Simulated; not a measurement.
According to r²SCAN (plane waves, PAW), HfS2 in the CdI2 type structure (P-3m1) relaxes to a = 3.648 Å, c = 6.133 Å. Hf has 6 nearest neighbours from 2.55 Å (octahedral); S has 3 nearest neighbours from 2.55 Å (trigonal pyramidal). Against the elements it lies at -1.80 eV/atom, with no fitted shifts.

It is gapped at this level: 1.55 eV (indirect).

Measured, for comparison: gap (eV) 1.80 [fundamental, indirect; temperature not stated; as given in Miłosz Rybak, Tomasz Woźniak, Magdalena Birowska et al., Nanomaterials (2022), arXiv:2210.12074] against 1.55 (no spin–orbit coupling); a (Å) 3.635 [temperature not stated; as given in Torbjörn Björkman, The Journal of Chemical Physics (2014), arXiv:1406.2436] against 3.648; c (Å) 5.830 [temperature not stated; as given in Torbjörn Björkman, The Journal of Chemical Physics (2014), arXiv:1406.2436] against 6.133. The calculation is for a static lattice.

Symmetry was held in the r²SCAN relaxation. The run is not spin-polarised. A crystal of weakly bound layers computed without a dispersion correction: the cell and the soft elastic constants depend strongly on that. The references are the lowest solids computed at this level, not always the standard phases. Scalar-relativistic: spin–orbit coupling is off unless named, which matters more the heavier the elements.

Potentials: the earlier of the program's two PAW sets. The files were generated under PBE; for other functionals the program regenerates the frozen cores, and for LDA and PBEsol the local potential too.
